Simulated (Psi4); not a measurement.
# C3HN (SMILES C#CC#N): B3LYP/6-31G(d) (spherical functions)

Aim: the vertical singlet–triplet gap of C3HN at B3LYP/6-31G* (spherical functions), from 2 runs. 

The calculation is run with Psi4 1.11.

4 further runs of the same task are left out: 4 set aside as unsound or not needed.

**Experimental background.**

NIST CCCBDB quotes, for the gas: dipole moment 3.72 D.

How close the calculation comes is told below.

## Step 1: The structure to begin with

C3HN has 5 atoms, charge 0, and is taken as a singlet. As SMILES, `C#CC#N`. The shape is that of a PBE0-D4/def2-TZVP optimisation.

Bond lengths: C1–C2 1.201 Å, C2–C3 1.369 Å, C3–N4 1.154 Å, C1–H5 1.066 Å. Angles: C1–C2–C3 180.0°, C2–C3–N4 180.0°, C2–C1–H5 179.9°.

## Step 2: Energy and forces at B3LYP/6-31G(d) (spherical functions)

Contents of job.dat:

```
memory 1.6 GB

molecule geom {
  C     -0.137800     1.253000     0.148800
  C     -0.000300     0.068900     0.002100
  C      0.157500    -1.280600    -0.165000
  N      0.291100    -2.418400    -0.305600
  H     -0.260600     2.303500     0.278300
  symmetry c1
}

set {
  basis                6-31G*
  puream               true
  e_convergence        1e-09
  d_convergence        1e-08
  scf_type             pk
  dft_radial_points    99
  dft_spherical_points 590
}

E, wfn = gradient('b3lyp', return_wfn=True)
oeprop(wfn, 'LOWDIN_CHARGES', 'WIBERG_LOWDIN_INDICES', 'DIPOLE', title='B3LYP')
```

Run with:

```console
$ psi4 -n 1 job.dat job.out
```

job.out:

```text
[...]
  Running in c1 symmetry.
[...]
  Nuclear repulsion =   77.250015080974137
[...]
  Multiplicity = 1
[...]
  Nalpha       = 13
  Nbeta        = 13
[...]
    Number of basis functions: 58
[...]
   @RKS iter   1:  -169.39092985377371   -4.97624e-01   9.90979e-03 DIIS/ADIIS
[...]
   @RKS iter  11:  -169.56726173571789   -5.96856e-13   2.47914e-09 DIIS
[...]
    Orbital Energies [Eh]
    ---------------------
    Doubly Occupied:
       1A    -14.362254     2A    -10.255635     3A    -10.244249
       4A    -10.240027     5A     -0.931943     6A     -0.810905
       7A     -0.681072     8A     -0.560873     9A     -0.401893
      10A     -0.401893    11A     -0.384252    12A     -0.310161
      13A     -0.310161
[...]
  @RKS Final Energy:  -169.56726173571789
   => Energetics <=
    Nuclear Repulsion Energy =             77.2500150809741370
    One-Electron Energy =                -380.2008162421509496
    Two-Electron Energy =                 152.3411050424537621
    DFT Exchange-Correlation Energy =     -18.9575656169948665
    Empirical Dispersion Energy =           0.0000000000000000
    VV10 Nonlocal Energy =                  0.0000000000000000
    Total Energy =                       -169.5672617357178922
[...]
  -Total Gradient:
     Atom            X                  Y                   Z
    ------   -----------------  -----------------  -----------------
       1        0.001964340184    -0.016468866183    -0.002013121932
       2       -0.001532486534     0.012839914693     0.001593439755
       3        0.002756325921    -0.023586884427    -0.002939541487
       4       -0.003333629128     0.028575292599     0.003543581191
       5        0.000145563929    -0.001360261056    -0.000184451135
[...]
 Multipole Moments:
 ------------------------------------------------------------------------------------
     Multipole            Electronic (a.u.)      Nuclear  (a.u.)        Total (a.u.)
 ------------------------------------------------------------------------------------
 L = 1.  Multiply by 2.5417464519 to convert [e a0] to [Debye]
 Dipole X            :          0.1462823           -0.3192847           -0.1730024
 Dipole Y            :         -1.2577994            2.7353105            1.4775111
 Dipole Z            :         -0.1555856            0.3381480            0.1825623
 Magnitude           :                                                    1.4987655
[...]
```

Run time: 11 s. Hardware: 1 thread of AMD EPYC 7R43 (Zen 3), shared host; peak memory 0.63 GiB.

## Step 3: The triplet, same level

Contents of c3hn.inp:

```
memory 1600 MB

molecule geom {
  0 3
  C     -0.137800     1.253000     0.148800
  C     -0.000300     0.068900     0.002100
  C      0.157500    -1.280600    -0.165000
  N      0.291100    -2.418400    -0.305600
  H     -0.260600     2.303500     0.278300
  symmetry c1
}

set reference uks
set puream true
set e_convergence 1e-09
set d_convergence 1e-08
set scf_type pk
set dft_radial_points 99
set dft_spherical_points 590
set maxiter 100

e, wfn = gradient('b3lyp/6-31G*', return_wfn=True)
```

Run with:

```console
$ psi4 -n 1 c3hn.inp c3hn.out
```

c3hn.out:

```text
[...]
  Running in c1 symmetry.
[...]
  Nuclear repulsion =   77.250015080974137
[...]
  Multiplicity = 3
[...]
  Nalpha       = 14
  Nbeta        = 12
[...]
    Number of basis functions: 58
[...]
   @UKS iter   1:  -169.23489896929345   -3.41593e-01   9.20690e-03 DIIS/ADIIS
[...]
   @UKS iter  16:  -169.39973454645602   -1.11413e-11   5.43094e-09 DIIS
[...]
   @S^2 Observed:                2.007935603E+00
[...]
    Orbital Energies [Eh]
    ---------------------
    Alpha Occupied:
       1A    -14.361616     2A    -10.262447     3A    -10.249890
       4A    -10.248445     5A     -0.949306     6A     -0.844396
       7A     -0.686310     8A     -0.569469     9A     -0.436365
      10A     -0.407789    11A     -0.391878    12A     -0.363059
      13A     -0.326168    14A     -0.143791
    Alpha Virtual:
      15A     -0.057918    16A      0.082223    17A      0.112425
      18A      0.144348    19A      0.175913    20A      0.302197
      21A      0.390285    22A      0.458092    23A      0.474066
      24A      0.520433    25A      0.552719    26A      0.567936
[...]
  @UKS Final Energy:  -169.39973454645602
   => Energetics <=
    Nuclear Repulsion Energy =             77.2500150809741370
    One-Electron Energy =                -379.9151236307201884
    Two-Electron Energy =                 152.2468172808158045
    DFT Exchange-Correlation Energy =     -18.9814432775257735
    Empirical Dispersion Energy =           0.0000000000000000
    VV10 Nonlocal Energy =                  0.0000000000000000
    Total Energy =                       -169.3997345464560169
[...]
 Multipole Moments:
 ------------------------------------------------------------------------------------
     Multipole            Electronic (a.u.)      Nuclear  (a.u.)        Total (a.u.)
 ------------------------------------------------------------------------------------
 L = 1.  Multiply by 2.5417464519 to convert [e a0] to [Debye]
 Dipole X            :          0.1421783           -0.3192847           -0.1771064
 Dipole Y            :         -1.2234246            2.7353105            1.5118859
 Dipole Z            :         -0.1513984            0.3381480            0.1867495
 Magnitude           :                                                    1.5336365
[...]
  -Total Gradient:
     Atom            X                  Y                   Z
    ------   -----------------  -----------------  -----------------
       1        0.020274049474    -0.174890028368    -0.021717463111
       2       -0.027587557349     0.236964358576     0.029385274991
       3        0.023502701691    -0.200478204408    -0.024812816755
       4       -0.016144503794     0.137684700945     0.017028082273
       5       -0.000044591655     0.000718507313     0.000116845284
[...]
```

Run time: 20 s. Hardware: 1 thread of AMD EPYC 7R43 (Zen 3), shared host; peak memory 0.63 GiB.

## Step 4: Results

Level: B3LYP/6-31G* (spherical functions).

```
                                        quantity          value
                           singlet: total energy  -169.56726 Eh
                          singlet: dipole moment         3.81 D
                            singlet: HOMO energy       -8.44 eV
                            singlet: LUMO energy       -1.40 eV
                          singlet: HOMO–LUMO gap        7.04 eV
               singlet: largest force on an atom     1.491 eV/Å
                           triplet: total energy  -169.39973 Eh
                          triplet: dipole moment         3.90 D
     triplet: HOMO energy (highest over α and β)       -3.91 eV
                                   triplet: ⟨S²⟩          2.008
               triplet: largest force on an atom    12.360 eV/Å
vertical energy of the triplet above the singlet       4.559 eV
```

What this shows: At this shape the triplet lies 4.56 eV (105 kcal/mol) above the singlet. The largest force (singlet) is 1.49 eV/Å: the shape isn't a stationary point for this species at this level. At B3LYP/6-31G*: Experiment gives 3.72 D for the dipole moment (NIST CCCBDB), so the computed value is 0.09 D (2.4 %) too high.
